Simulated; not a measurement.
Chalcopyrite AgGaS₂, treated with RPBE (PAW).

Run with plane-wave cutoff 520 eV, 8×8×8 k mesh, Fermi–Dirac smearing 0.01 eV, no spin polarisation, scalar-relativistic PAW data made under PBE.

Properties against volume:

Shape and atoms are relaxed at each volume.

| V (Å³/atom) | P (GPa) | direct gap at Γ (eV) | c (Å) | a (Å) |
|---|---|---|---|---|
| 22.171 | 2.31 | 1.078 | 10.545 | 5.800 |
| 22.633 | 1.08 | 1.022 | 10.635 | 5.835 |
| 23.095 | 0.00 | 0.971 | 10.719 | 5.871 |
| 23.557 | -0.97 | 0.922 | 10.803 | 5.907 |
| 24.019 | -1.83 | 0.878 | 10.882 | 5.943 |

A straight line through the gaps at Γ against ln V gives a volume deformation potential dE_g(Γ)/d ln V of -2.5 eV: the gap at Γ widens under compression.

Measured, for comparison: band gap 2.73 eV (temperature not stated, not corrected to a static lattice, direct or pseudo-direct at Γ; as tabulated in Ghosh et al. (2024), arXiv:2401.16805).

Note: the bulk modulus comes from volumes at which shape and atoms were relaxed.

Spin–orbit coupling is not included.

The program is a code for electronic structure.
